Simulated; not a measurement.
We consider diamond, described by revPBE (plane waves, PAW).

Run with plane-wave cutoff 520 eV, 16×16×16 k mesh, scalar-relativistic PAW data made under PBE.

Computed at the level's own relaxed cell.

Elastic tensor (GPa, Voigt notation, ions relaxed):

```
 1033.0   117.1   117.1     0.0     0.0     0.0
  117.1  1033.0   117.1     0.0     0.0     0.0
  117.1   117.1  1033.0     0.0     0.0     0.0
    0.0     0.0     0.0   547.3     0.0     0.0
    0.0     0.0     0.0     0.0   547.3     0.0
    0.0     0.0     0.0     0.0     0.0   547.3
```

**Question.** Work out the Voigt, Reuss and Hill averages of the bulk and shear moduli, Young's modulus and Poisson's ratio from the printed constants.

**Answer.** K_V = [C11 + C22 + C33 + 2(C12 + C13 + C23)]/9 = [3099.0 + 2 × 351.3]/9 = 422.4 GPa. G_V = [3099.0 − 351.3 + 3 × 1641.9]/15 = 511.6 GPa. From the compliances S = C⁻¹, K_R = 422.4 and G_R = 507.7 GPa. Hill means: K = 422.4, G = 509.6 GPa. E = 9KG/(3K + G) = 1090 GPa, ν = (3K − 2G)/(6K + 2G) = 0.07, K/G = 0.83.

Measured, for comparison: elastic constant C11 1081 GPa, elastic constant C12 125 GPa, elastic constant C44 579 GPa (low temperature, zero-point motion not removed; as tabulated in Tanner et al. (2021), arXiv:2110.11888). Computed (rounded) less measured: elastic constant C11 -4 %, elastic constant C12 -6 %, elastic constant C44 -5 %.

Static lattice: no zero-point or thermal effects.

The program is a quantum-chemistry and plane-wave code.
